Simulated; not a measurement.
**CH2Al (quartet): correlated methods under varied settings**

Aim: run CH2Al (quartet) at one geometry under a spread of methods and options, and see what each costs and gives.

The runs use an electronic-structure code, Gaussian basis; the settings change from run to run.

13 further runs of the same task are left out: 4 that didn't finish, 9 set aside as unsound or not needed.

## 1. The geometry

The geometry is a PBE0/def2-TZVP stationary point (not a proven minimum).

4 atoms, charge 0, spin multiplicity 4.

Atoms are counted from 1 here; the program's logs count them from 0.

Bond lengths: Al1–C2 1.925 Å, Al1–H3 1.580 Å, Al1–H4 1.580 Å. Angles: C2–Al1–H3 117.7°, C2–Al1–H4 117.7°, H3–Al1–H4 124.6°.

## 2. CASSCF(5,4)/6-31G*

in.yaml

```yaml
crystal:
  periodic: [false, false, false]
  atoms:
    - {symbol: Al, position_ang: [0.000000, 0.000000, 0.527635]}
    - {symbol: C, position_ang: [0.000000, 0.000000, -1.397228]}
    - {symbol: H, position_ang: [0.000000, 1.398998, 1.262610]}
    - {symbol: H, position_ang: [0.000000, -1.398998, 1.262610]}
basis:
  gaussian: {orbitals: "6-31G*"}
magnetization: {spin_polarized: false, initial_magnetization: 3}
correlation: {active_space: {window: {electrons: 5, orbitals: 4}}}
```

Command:

```
dft run in.yaml --threads 1 --pin off --events-out ev --progress --plain --max-ram 2393MiB
```

Log:

```text
Functional definition: HF
  name "HF"
  cite "Fock, Z. Phys. 61, 126 (1930) doi:10.1007/BF01340294"
  parent pbe
  exchange = exact_x
  correlation = 0
372 factors; integrals over basis functions are off by at most 1.1e-3 eV
mean field evaluation 1: about -7639.1262 eV, gradient 9.7e0 eV
mean field evaluation 2: about -7639.1445 eV, gradient 9.8e0 eV
mean field evaluation 4: about -7640.6627 eV, gradient 1.7e0 eV
mean field evaluation 8: about -7640.7406 eV, gradient 4.4e-1 eV
mean field -7640.74473138 eV, -280.7921897956 hartree, gradient 9.1e-6 eV, S^2 3.750000; 0 other end points of the search recorded, 0 dependent functions left out
reference -7640.74473138 eV, -280.7921897956 hartree; 12, 9 occupied and 26, 29 virtual orbitals, 372 factors
state -7640.74473138 eV, -280.7921897956 hartree
Total energy: -7640.74473138 eV, -280.7921897956 hartree
```

Run time: 0.33 s. Hardware: 1 thread of Intel Xeon Platinum 8488C, shared host.

From the report: 4 determinants; active occupations 2.00, 1.00, 1.00, 1.00. With so small a space the active step adds no correlation: the energy is the mean field's.

## 3. NEVPT2(3,7)/6-31G

Edit in.yaml of step 2 so:

```diff
@@ -8,4 +8,6 @@
 basis:
-  gaussian: {orbitals: "6-31G*"}
+  gaussian: {orbitals: 6-31G}
 magnetization: {spin_polarized: false, initial_magnetization: 3}
-correlation: {active_space: {window: {electrons: 5, orbitals: 4}}}
+correlation: {method: sc_nevpt2, electrons: outside_noble_gas, active_space: {window: {electrons: 3, orbitals: 7}, states: [{multiplicity: 4, weights: [1, 0.5]}], root: 1}}
+accuracy: high
+scf: {lower_state_search: off}
```

The command is unchanged.

Log, cut to the lines that bear on the results:

```text
Functional definition: HF
  name "HF"
  cite "Fock, Z. Phys. 61, 126 (1930) doi:10.1007/BF01340294"
  parent pbe
[...]
609 factors; integrals over basis functions are off by at most 3.4e-9 eV
[...]
mean field -7639.83682043 eV, -280.7588246834 hartree, gradient 2.4e-8 eV, S^2 3.750000; 0 other end points of the search recorded, 0 dependent functions left out
reference -7639.83682043 eV, -280.7588246834 hartree; 12, 9 occupied and 14, 17 virtual orbitals, 609 factors
state -7640.03814335 eV, -280.7662231642 hartree
state -7634.85480928 eV, -280.5757391506 hartree
state -7640.03814335 eV, -280.7662231642 hartree; corrected -7641.51576119 eV, -280.8205246183 hartree
state -7634.85480928 eV, -280.5757391506 hartree; corrected -7636.58676095 eV, -280.6393872007 hartree
Total energy: -7636.58676095 eV, -280.6393872007 hartree
Checks for a lower state left out: stability, starts, cluster_reference, orbital_swaps, neighbouring_geometries, increment
```

It took 0.6 s on 1 thread of Intel Xeon Platinum 8488C, shared host.


## 4. MP2 on ROHF/def2-mTZVP

in.yaml

```yaml
crystal:
  periodic: [false, false, false]
  atoms:
    - {symbol: Al, position_ang: [0.000000, 0.000000, 0.527635]}
    - {symbol: C, position_ang: [0.000000, 0.000000, -1.397228]}
    - {symbol: H, position_ang: [0.000000, 1.398998, 1.262610]}
    - {symbol: H, position_ang: [0.000000, -1.398998, 1.262610]}
basis:
  gaussian: {orbitals: def2-mTZVP, point_charges: [{charge: -0.50, position_ang: [3.663, 0.613, -0.622]}]}
magnetization: {spin_polarized: false, initial_magnetization: 3}
correlation: {method: mp2, electrons: valence}
output: {forces: true}
```

Launched as before.

Log, cut to the lines that bear on the results:

```text
Functional definition: HF
  name "HF"
  cite "Fock, Z. Phys. 61, 126 (1930) doi:10.1007/BF01340294"
  parent pbe
[...]
439 factors; integrals over basis functions are off by at most 1.2e-3 eV
[...]
mean field -7641.58757488 eV, -280.8231637226 hartree, gradient 5.9e-6 eV, S^2 3.750000; 0 other end points of the search recorded, 0 dependent functions left out
[...]
6 core orbitals not correlated: weight in the atoms' cores, before any rotation towards them, 1.000 or more for the frozen orbitals, at most 0.000 for the correlated occupied ones
reference -7641.58757488 eV, -280.8231637226 hartree; 6, 3 occupied and 35, 38 virtual orbitals, 439 factors
second order -2.91104297 eV of doubles, -0.02896698 eV of singles
[...]
Total energy: -7644.52758482 eV, -280.9312070953 hartree
Atom 0 at     0.000000     0.000000     0.527635 Å, force     0.544408     0.102872    -0.148043 eV/Å
Atom 1 at     0.000000     0.000000    -1.397228 Å, force    -0.202932    -0.030895    -0.051945 eV/Å
Atom 2 at     0.000000     1.398998     1.262610 Å, force    -0.138074    -0.059417     0.058123 eV/Å
Atom 3 at     0.000000    -1.398998     1.262610 Å, force    -0.097851     0.020466     0.049438 eV/Å
Dipole moment:     0.093910     0.018749     0.193063 e Å
```

Run time: 0.51 s. Hardware: 1 thread of Intel Xeon Platinum 8488C, shared host.

## 5. CCSDT/6-31G

in.yaml

```yaml
crystal:
  periodic: [false, false, false]
  atoms:
    - {symbol: Al, position_ang: [0.000000, 0.000000, 0.527635]}
    - {symbol: C, position_ang: [0.000000, 0.000000, -1.397228]}
    - {symbol: H, position_ang: [0.000000, 1.398998, 1.262610]}
    - {symbol: H, position_ang: [0.000000, -1.398998, 1.262610]}
basis:
  gaussian: {orbitals: 6-31G}
magnetization: {spin_polarized: true, initial_magnetization: 3}
hamiltonian: {xc: {name: r2SCAN}, pseudopotentials: {relativity: none}}
correlation: {method: ccsdt, electrons: outside_noble_gas}
```

Launched as before.

Log, cut to the lines that bear on the results:

```text
Functional definition: r2SCAN
  name "r2SCAN"
  cite "Furness, Kaplan, Ning, Perdew & Sun, J. Phys. Chem. Lett. 11, 8208 (2020) doi:10.1021/acs.jpclett.0c02405"
  cite "Furness, Kaplan, Ning, Perdew & Sun, J. Phys. Chem. Lett. 11, 9248 (2020) doi:10.1021/acs.jpclett.0c03077"
  parent r2scan
[...]
577 factors; integrals over basis functions are off by at most 1.8e-7 eV
[...]
mean field -7658.15793494 eV, -281.4321132233 hartree, gradient 3.7e-6 eV, S^2 3.753397; 0 other end points of the search recorded, 0 dependent functions left out
6 core orbitals not correlated: weight in the atoms' cores, before any rotation towards them, 1.000 or more for the frozen orbitals, at most 0.000 for the correlated occupied ones
reference -7639.56707419 eV, -280.7489116918 hartree; 6, 3 occupied and 14, 17 virtual orbitals, 577 factors
second order -1.91200644 eV of doubles, -0.17201486 eV of singles
cycle   1  -2.41905722 eV  change   -3.4e-1 eV  update   5.7e-2
[...]
cycle  15  -2.66626785 eV  change    6.7e-7 eV  update   4.2e-7
Total energy: -7642.23334204 eV, -280.8468952282 hartree
```

It took 2.1 s on 1 thread of Intel Xeon Platinum 8488C, shared host.

From the report: ⟨S²⟩ of the determinant 3.753 (pure quartet: 3.75); correlation -2.6663 eV; T1 0.020; largest double amplitude 0.04. The orbitals are Kohn-Sham ones, so correlation energy and T1 don't compare with those on Hartree-Fock orbitals.

## 6. HF/6-31++G**

in.yaml

```yaml
crystal:
  periodic: [false, false, false]
  atoms:
    - {symbol: Al, position_ang: [0.000000, 0.000000, 0.527635]}
    - {symbol: C, position_ang: [0.000000, 0.000000, -1.397228]}
    - {symbol: H, position_ang: [0.000000, 1.398998, 1.262610]}
    - {symbol: H, position_ang: [0.000000, -1.398998, 1.262610]}
basis:
  gaussian: {orbitals: "6-31++G**"}
magnetization: {spin_polarized: false, initial_magnetization: 3}
hamiltonian: {xc: hf, pseudopotentials: {relativity: none}}
output: {forces: true, orbitals: {seedname: orbitals}}
```

The command is unchanged.

Log, cut to the lines that bear on the results:

```text
Functional definition: HF
  name "HF"
  cite "Fock, Z. Phys. 61, 126 (1930) doi:10.1007/BF01340294"
  parent pbe
[...]
462 factors; integrals over basis functions are off by at most 1.1e-3 eV
[...]
mean field -7640.88143584 eV, -280.7972135916 hartree, gradient 4.1e-5 eV, S^2 3.750000; 0 other end points of the search recorded, 0 dependent functions left out
[...]
reference -7640.88143584 eV, -280.7972135916 hartree; 12, 9 occupied and 42, 45 virtual orbitals, 462 factors
Total energy: -7640.88143584 eV, -280.7972135916 hartree
Atom 0 at     0.000000     0.000000     0.527635 Å, force    -0.000000    -0.000000     0.034861 eV/Å
Atom 1 at     0.000000     0.000000    -1.397228 Å, force    -0.000000     0.000000    -0.063655 eV/Å
Atom 2 at     0.000000     1.398998     1.262610 Å, force     0.000000    -0.109806     0.014397 eV/Å
Atom 3 at     0.000000    -1.398998     1.262610 Å, force     0.000000     0.109806     0.014397 eV/Å
Dipole moment:     0.000000    -0.000000     0.170415 e Å
```

Wall time 0.42 s (1 thread of Intel Xeon Platinum 8488C, shared host).

## 7. CCSD/def2-SVPD

in.yaml

```yaml
crystal:
  periodic: [false, false, false]
  atoms:
    - {symbol: Al, position_ang: [0.000000, 0.000000, 0.527635]}
    - {symbol: C, position_ang: [0.000000, 0.000000, -1.397228]}
    - {symbol: H, position_ang: [0.000000, 1.398998, 1.262610]}
    - {symbol: H, position_ang: [0.000000, -1.398998, 1.262610]}
basis:
  gaussian: {orbitals: def2-SVPD}
magnetization: {spin_polarized: true, initial_magnetization: 3}
hamiltonian: {xc: {name: PBE0}}
correlation: {method: ccsd, electrons: valence}
output: {forces: true}
```

The command is unchanged.

Log, cut to the lines that bear on the results:

```text
Functional definition: PBE0
  name "PBE0"
  cite "Adamo & Barone, J. Chem. Phys. 110, 6158 (1999) doi:10.1063/1.478522"
  cite "Perdew, Burke & Ernzerhof, Phys. Rev. Lett. 77, 3865 (1996) doi:10.1103/PhysRevLett.77.3865"
  parent pbe
[...]
572 factors; integrals over basis functions are off by at most 9.8e-4 eV
[...]
mean field -7653.17811664 eV, -281.2491082762 hartree, gradient 7.1e-6 eV, S^2 3.752585; 0 other end points of the search recorded, 0 dependent functions left out
6 core orbitals not correlated: weight in the atoms' cores, before any rotation towards them, 1.000 or more for the frozen orbitals, at most 0.000 for the correlated occupied ones
reference -7638.02106998 eV, -280.6920970853 hartree; 6, 3 occupied and 48, 51 virtual orbitals, 572 factors
second order -3.69710643 eV of doubles, -0.15956762 eV of singles
cycle   1  -4.42493526 eV  change   -5.7e-1 eV  update   5.5e-2
[...]
cycle  11  -4.63395634 eV  change   -2.1e-7 eV  update   2.8e-6
[...]
Total energy: -7642.65502633 eV, -280.8623918399 hartree
Atom 0 at     0.000000     0.000000     0.527635 Å, force     0.000000     0.000000     0.263063 eV/Å
Atom 1 at     0.000000     0.000000    -1.397228 Å, force     0.000000    -0.000000    -0.257874 eV/Å
Atom 2 at     0.000000     1.398998     1.262610 Å, force    -0.000000    -0.057774    -0.002595 eV/Å
Atom 3 at     0.000000    -1.398998     1.262610 Å, force     0.000000     0.057774    -0.002595 eV/Å
Dipole moment:    -0.000000     0.000000     0.163445 e Å
```

It took 5.5 s on 1 thread of Intel Xeon Platinum 8488C, shared host.

From the report: ⟨S²⟩ of the determinant 3.753 (pure quartet: 3.75); correlation -4.6340 eV; T1 0.018; largest double amplitude 0.02. The orbitals are Kohn-Sham ones, so correlation energy and T1 don't compare with those on Hartree-Fock orbitals.

## 8. All runs side by side

```tsv
level	correlated	functions	energy (eV)	time
CASSCF(5,4)/6-31G*		38	-7640.7447	0.33 s
NEVPT2(3,7)/6-31G (excited root 1 of an average)	outside noble gas	26	-7636.5868	0.6 s
MP2 on ROHF/def2-mTZVP (beside a point charge)	valence	47	-7644.5276	0.51 s
CCSDT/6-31G (on r2SCAN orbitals)	outside noble gas	26	-7642.2333	2.1 s
HF/6-31++G**		54	-7640.8814	0.42 s
CCSD/def2-SVPD (on PBE0 orbitals)	valence	60	-7642.6550	5.5 s
```

## 9. Summary of results

```
quantity                                     value
    runs                                         6
quickest                CASSCF(5,4)/6-31G*, 0.33 s
 slowest  CCSD/def2-SVPD (on PBE0 orbitals), 5.5 s
```

What this shows: Total energies in different bases, with other cores or another treatment of relativity can't be set against each other. CCSD/def2-SVPD (on PBE0 orbitals) took 17 times as long as CASSCF(5,4)/6-31G*; the jobs differ in more than the method.
